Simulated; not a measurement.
# Ca, first-principles data

Ca:
```cif
data_Ca4
_chemical_formula_sum 'Ca4'
_space_group_name_H-M_alt 'Fm-3m'
_space_group_IT_number 225
_space_group_name_Hall '-F 4 2 3'
_cell_length_a 5.45483
_cell_length_b 5.45483
_cell_length_c 5.45483
_cell_angle_alpha 90.000
_cell_angle_beta 90.000
_cell_angle_gamma 90.000
loop_
_atom_site_label
_atom_site_type_symbol
_atom_site_symmetry_multiplicity
_atom_site_Wyckoff_symbol
_atom_site_fract_x
_atom_site_fract_y
_atom_site_fract_z
_atom_site_occupancy
Ca1 Ca 4 a 0.00000 0.00000 0.00000 1
```
(The calculation used a cell of 1 atom; values per cell refer to that cell.)

Space group Fm-3m (No. 225), fcc (Cu type); conventional cell a = 5.4548 Å, b = 5.4548 Å, c = 5.4548 Å, α = 90.00°, β = 90.00°, γ = 90.00°.

Method: plane-wave PAW PBEsol. The cell and atoms are relaxed at this level. Other levels are named where they apply.

**Cell and energy**

```json
{
  "volume_per_atom": "40.58 Å³",
  "density": "1.64 g/cm³"
}
```

**Electronic structure**

```json
{
  "electronic_character": "metallic (no gap)",
  "Density of states at the Fermi level": "1.6 states/eV per atom (mean over ±0.08 eV)"
}
```

**Mechanics**

```json
{
  "Bulk modulus (Birch–Murnaghan fit)": "17.9 GPa",
  "Pressure derivative B′": "3.0",
  "Elastic constants (relaxed ions, GPa)": "C11 = 23.1, C12 = 15.7, C44 = 16.2",
  "mechanical_stability": "stable (all eigenvalues of C positive)",
  "hill_bulk_and_shear_moduli": "18.1 and 9.0 GPa",
  "Young's modulus": "23.2 GPa",
  "Poisson's ratio": "0.29",
  "debye_temperature_from_the_elastic_constants": "227 K"
}
```

Measured values beside these (the calculation is for a static lattice, so differences also hold thermal and zero-point effects unless the basis says static lattice):

| quantity | measured | PBEsol | basis and source |
|---|---|---|---|
| a (Å) | 5.553 | 5.455 | static lattice; 0 K; as given in Gábor I. Csonka, John P. Perdew, Adrienn Ruzsinszky et al., Physical Review B (2009), arXiv:0903.4037 |
| B₀ (GPa) | 18.6 | 17.9 | static lattice; 0 K; corrected for temperature and zero-point phonon effects; sources disagree; as given in H. Levämäki, M. P. J. Punkkinen, K. Kokko et al., Physical Review B (2014), arXiv:1402.3671 |
| C44 (GPa) | 16.0 | 16.2 | temperature not stated; as given in Travis E. Jones, Mark E. Eberhart, Dennis P. Clougherty, Physical Review Letters (2010), arXiv:1012.0803 |

The cell was relaxed with PBEsol under the symmetry of its start. As this level gives no gap, shear constants depend on the k-mesh and smearing (Fermi–Dirac, 0.1 eV here).

Potentials: the earlier of the program's two PAW sets. The files were generated under PBE; for other functionals the program regenerates the frozen cores, and for LDA and PBEsol the local potential too.
